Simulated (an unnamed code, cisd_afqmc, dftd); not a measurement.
Species: C$_{2}$H$_{7}$N, charge 0, singlet. C2H7N (ethanamine, SMILES CCN).
B3LYP-D3(BJ)/def2-TZVP minimum from the unnamed code:
```xyz
10

C      1.2101    -0.3675    -0.0020
C      0.0059     0.5734    -0.0002
N     -1.3057    -0.0740     0.0024
H      2.1508     0.1897    -0.0039
H      1.2028    -1.0109     0.8816
H      1.1996    -1.0116    -0.8851
H      0.0502     1.2284    -0.8744
H      0.0533     1.2290     0.8732
H     -1.4054    -0.6706     0.8165
H     -1.4083    -0.6712    -0.8110
```

Property: enthalpy of formation at 298 K (by atomisation, with harmonic B3LYP-D3(BJ) thermal terms and the atoms' measured values of the G2/97 table; no spin-orbit terms), in kcal/mol. UHF or UKS for unpaired electrons; spin-orbit terms are left out. Cores are frozen in correlated methods. Rows without X2C or -DK are non-relativistic. AFQMC is phaseless with a CISD trial state; ± is one standard error, without the phaseless bias. Outlying blocks are dropped, and bars are widened where a walk drifts. Over all cases where full CI ran beside it in this data, AFQMC minus full CI had a median of +0.1 mEh and passed +0.4 mEh in a tenth of the cases. CBS(X,Y): correlation extrapolated as X^-3, Hartree-Fock from the larger set. A bracket is a step between two methods taken in the basis named. The functionals are non-relativistic, so their misses hold any scalar relativity. Double hybrids freeze cores in their MP2 part. 'core' is core correlation in cc-pwCVTZ, 'X2C' scalar relativity in cc-pVTZ-DK, both at CCSD(T). Where a partner has so few electrons that a lower coupled-cluster level is exact, that level stands in.

Measured: -11.3 kcal/mol, -47.3 kJ/mol (G2/97 table in ASE (Curtiss et al.)); atomic spin-orbit terms, which the calculations lack, would raise the computed values.

| level | program | enthalpy of formation at 298 K (kcal/mol) | error against that value |
|---|---|---|---|
| HF/cc-pVQZ | unnamed code | 224.2 | 235.5 |
| PBE-D4/def2-TZVPD | unnamed code + dftd4 | -26.1 | -14.8 |
| B3LYP-D3(BJ)/def2-TZVPD | unnamed code + dftd3 | -15.0 | -3.7 |
| PBE0-D3(BJ)/def2-TZVPD | unnamed code + dftd3 | -13.5 | -2.2 |
| PBE0/def2-TZVPD | unnamed code | -10.8 | 0.5 |
| r2SCANh-D4/def2-TZVPD | unnamed code + dftd4 | -4.1 | 7.2 |
| B2PLYP-D3(BJ)/def2-TZVPD | unnamed code + dftd3 | -2.9 | 8.4 |
| B2PLYP-D4/def2-TZVPD | unnamed code + dftd4 | -2.4 | 8.9 |
| CCSD/CBS(cc-pVTZ,cc-pVQZ) | unnamed code | 1.2 | 12.5 |
| CCSD(T)/cc-pVTZ | unnamed code | 10.5 | 21.8 |
| CCSD(T)/CBS(cc-pVTZ,cc-pVQZ) | unnamed code | -10.1 | 1.2 |
| CCSDT(Q)/cc-pVDZ | unnamed code | 54.6 | 65.9 |
| CCSD(T)/CBS(cc-pVTZ,cc-pVQZ) + [AFQMC/CISD - CCSD(T)]/cc-pVDZ + core + X2C | unnamed code + cisd_afqmc | -12.9 ± 0.3 | -1.6 |
| CCSD(T)/CBS(cc-pVTZ,cc-pVQZ) + [CCSDT(Q) - CCSD(T)]/cc-pVDZ + core + X2C | unnamed code | -12.9 | -1.6 |
